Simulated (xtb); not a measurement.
xtb input (GFN2-xTB):

```bash
xtb mol.xyz --gfn 2 --ohess tight --chrg 0 --uhf 2
```
mol.xyz:
```
7

C     -0.59962450    -0.05291422    -0.14121430
C      0.81704171     0.01643474     0.24784396
O      1.64597284    -0.83285266     0.09359297
H     -0.80934711     0.78280399    -0.86052215
H     -1.20338139     0.08296009     0.68928939
H     -0.87340605    -0.93935278    -0.67929525
H      1.12580664     0.95571946     0.72903465
```

Output:

```
           -------------------------------------------------
          |                Calculation Setup                |
           -------------------------------------------------

           -------------------------------------------------
          |                 G F N 2 - x T B                 |
           -------------------------------------------------

        Reference                      10.1021/acs.jctc.8b01176
      * Hamiltonian:
        H0-scaling (s, p, d)           1.850000    2.230000    2.230000
        zeta-weighting                 0.500000
      * Dispersion:
        s8                             2.700000
        a1                             0.520000
        a2                             5.000000
        s9                             5.000000
      * Repulsion:
        kExp                           1.500000    1.000000
        rExp                           1.000000
      * Coulomb:
        alpha                          2.000000
        third order                    shell-resolved
        anisotropic                    true
        a3                             3.000000
        a5                             4.000000
        cn-shift                       1.200000
        cn-exp                         4.000000
        max-rad                        5.000000

          ...................................................
          :                      SETUP                      :
          :.................................................:
          :  # basis functions                  16          :
          :  # atomic orbitals                  16          :
          :  # shells                           10          :
          :  # electrons                        18          :
          :  max. iterations                   250          :
          :  Hamiltonian                  GFN2-xTB          :
          :  restarted?                      false          :
          :  GBSA solvation                  false          :
          :  PC potential                    false          :
          :  electronic temp.          300.0000000     K    :
          :  accuracy                    1.0000000          :
          :  -> integral cutoff          0.2500000E+02      :
          :  -> integral neglect         0.1000000E-07      :
          :  -> SCF convergence          0.1000000E-05 Eh   :
          :  -> wf. convergence          0.1000000E-03 e    :
          :  Broyden damping             0.4000000          :
          :  net charge                          0          :
          :  unpaired electrons                  2          :
          ...................................................

 iter      E             dE          RMSdq      gap      omega  full diag
   1    -10.3229403 -0.103229E+02  0.292E+00    9.28       0.0  T
   2    -10.3265271 -0.358681E-02  0.165E+00    9.19       1.0  T
   3    -10.3268316 -0.304479E-03  0.491E-01    9.33       1.0  T
   4    -10.3269730 -0.141405E-03  0.125E-01    9.27       1.0  T
   5    -10.3269875 -0.144766E-04  0.723E-02    9.26       1.0  T
   6    -10.3269937 -0.619529E-05  0.254E-02    9.26       1.5  T
[...]
           -------------------------------------------------
          |                Geometry Summary                 |
           -------------------------------------------------

      molecular mass/u    :       44.0526397
   center of mass at/Å    :        0.6434124      -0.2562607      -0.0096691
  moments of inertia/u·Å² :        0.9233335E+01   0.5226136E+02   0.5751590E+02
rotational constants/cm⁻¹ :        0.1825736E+01   0.3225640E+00   0.2930952E+00

 * 3 selected distances

     #   Z          #   Z                                           value/Å
     1   6 C        4   1 H                                       1.0946457 (max)
     1   6 C        5   1 H                                       1.0856508 (min)
     1   6 C        6   1 H                                       1.0877419

 * 1 distinct bonds (by element types)

   Z      Z             #   av. dist./Å        max./Å        min./Å
   1 H    6 C           3     1.0893461     1.0946457     1.0856508

           -------------------------------------------------
          |               Frequency Printout                |
           -------------------------------------------------
 projected vibrational frequencies (cm⁻¹)
eigval :       -0.00    -0.00    -0.00    -0.00    -0.00     0.00
eigval :      161.79   348.67   617.48   900.69   967.30   992.41
eigval :     1068.04  1332.77  1432.70  1447.43  1478.87  2647.43
eigval :     2907.44  3025.64  3050.43
 reduced masses (amu)
   1:  6.17   2: 11.58   3: 10.10   4:  9.87   5: 14.57   6: 14.01   7:  3.66   8: 11.52
   9:  3.96  10: 11.37  11:  2.70  12:  3.90  13:  2.75  14:  2.77  15:  1.83  16:  1.80
  17: 12.82  18:  1.65  19:  1.71  20:  1.56  21:  1.86
 IR intensities (km·mol⁻¹)
Molecule has no symmetry elements
It seems to be the C1 point group
   1:  8.57   2:  1.18   3:  1.12   4:  1.83   5:  3.01   6:  5.06   7:  3.21   8:  5.96
   9: 33.31  10:  3.00  11:  5.30  12:  3.05  13: 36.22  14:  0.48  15:  9.86  16:  8.11
  17: 19.56  18:  3.69  19: 25.22  20:  2.33  21: 12.86
 Raman intensities (Ä⁴*amu⁻¹)
   1:  0.00   2:  0.00   3:  0.00   4:  0.00   5:  0.00   6:  0.00   7:  0.00   8:  0.00
   9:  0.00  10:  0.00  11:  0.00  12:  0.00  13:  0.00  14:  0.00  15:  0.00  16:  0.00
  17:  0.00  18:  0.00  19:  0.00  20:  0.00  21:  0.00
 output can be read by thermo (or use thermo option).
 writing <g98.out> molden fake output.
 recommended (thermochemical) frequency scaling factor: 1.0
           -------------------------------------------------
          |             Thermodynamic Functions             |
           -------------------------------------------------

c1  symmetry found (for desy threshold:  0.10E+00) used in thermo

          ...................................................
          :                      SETUP                      :
          :.................................................:
          :  # frequencies                          15      :
          :  # imaginary freq.                       0      :
          :  linear?                             false      :
          :  only rotor calc.                    false      :
          :  symmetry                               c1      :
          :  rotational number                       1      :
          :  scaling factor                  1.0000000      :
          :  rotor cutoff                   50.0000000 cm⁻¹ :
          :  imag. cutoff                  -20.0000000 cm⁻¹ :
          :.................................................:

    mode    ω/cm⁻¹     T·S(HO)/kcal·mol⁻¹    T·S(FR)/kcal·mol⁻¹   T·S(vib)
   ------------------------------------------------------------------------
       1    161.79    -0.75395 ( 99.10%)    -0.70790 (  0.90%)    -0.75353
   ------------------------------------------------------------------------

   temp. (K)  partition function   enthalpy   heat capacity  entropy
                                   cal/mol     cal/K/mol   cal/K/mol   J/K/mol
 298.15  VIB   2.49                  832.165      6.461      4.601
         ROT  0.127E+05              888.752      2.981     21.763
         INT  0.317E+05             1720.917      9.442     26.364
         TR   0.283E+27             1481.254      4.968     37.257
         TOT                        3202.1713    14.4102    63.6219   266.1940

       T/K    H(0)-H(T)+PV         H(T)/Eh          T*S/Eh         G(T)/Eh
   ------------------------------------------------------------------------
    298.15    0.510298E-02    0.560863E-01    0.302288E-01    0.258575E-01
   ------------------------------------------------------------------------

         :::::::::::::::::::::::::::::::::::::::::::::::::::::
         ::                  THERMODYNAMIC                  ::
         :::::::::::::::::::::::::::::::::::::::::::::::::::::
         :: total free energy         -10.187354927446 Eh   ::
         ::.................................................::
         :: total energy              -10.213212387757 Eh   ::
         :: zero point energy           0.050983290683 Eh   ::
         :: G(RRHO) w/o ZPVE           -0.025125830372 Eh   ::
         :: G(RRHO) contrib.            0.025857460311 Eh   ::
         :::::::::::::::::::::::::::::::::::::::::::::::::::::

optimized geometry written to: xtbopt.xyz

           -------------------------------------------------
          | TOTAL ENERGY              -10.213212387757 Eh   |
          | TOTAL ENTHALPY            -10.157126112264 Eh   |
          | TOTAL FREE ENERGY         -10.187354927446 Eh   |
          | GRADIENT NORM               0.000213087053 Eh/α |
          | HOMO-LUMO GAP              10.711325904741 eV   |
           -------------------------------------------------

------------------------------------------------------------------------
------------------------------------------------------------------------
Note: The following floating-point exceptions are signalling: IEEE_DENORMAL
normal termination of xtb
 total:
 SCF:
 ANC optimizer:
 analytical hessian:
```
